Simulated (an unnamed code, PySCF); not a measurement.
**Ladder of methods for the lattice parameter a of diamond-structure Ge**

Reference value: 5.644 Å (measured, static lattice: zero-point anharmonic expansion removed; as tabulated in Mejia-Rodriguez and Trickey (2018), arXiv:1807.09216).

### Question
Which of these levels comes closest to the reference?
A. HSE06 (unnamed code)
B. r²SCAN+rVV10 (unnamed code)
C. CCSD(T) (PySCF)
D. PBE (unnamed code)

### Answer
B, r²SCAN+rVV10 (unnamed code)

| level (code) | value (Å) | error (%) |
|---|---|---|
| PBE (unnamed code) | 5.761 | +2.07 |
| r²SCAN+rVV10 (unnamed code) | 5.655 | +0.19 |
| HSE06 (unnamed code) | 5.685 | +0.73 |
| CCSD(T) (PySCF) | 5.684 ± 0.02 | +0.71 |

Closest of the ranked levels: r²SCAN+rVV10 (+0.19 %). Farthest off among them: PBE (+2.07 %). Of the ranked levels only r²SCAN+rVV10 lands within 0.5 %. All 4 levels lie above the reference.

A ± on a computed value is a rough bar: the spread of its extrapolation, a floor set from checks against published values, or a statistical error. The CCSD(T) value rests on a pseudopotential with the Ge 3d shell in its core, and its bar leaves out pseudopotential and frozen-core errors, so its miss isn't that of CCSD(T) alone. Cutoffs and k meshes differ between the levels. The unnamed code's density-functional and Hartree–Fock values are scalar-relativistic unless marked +SOC, with PAW data made under PBE.

Differences are worked out from the printed values.
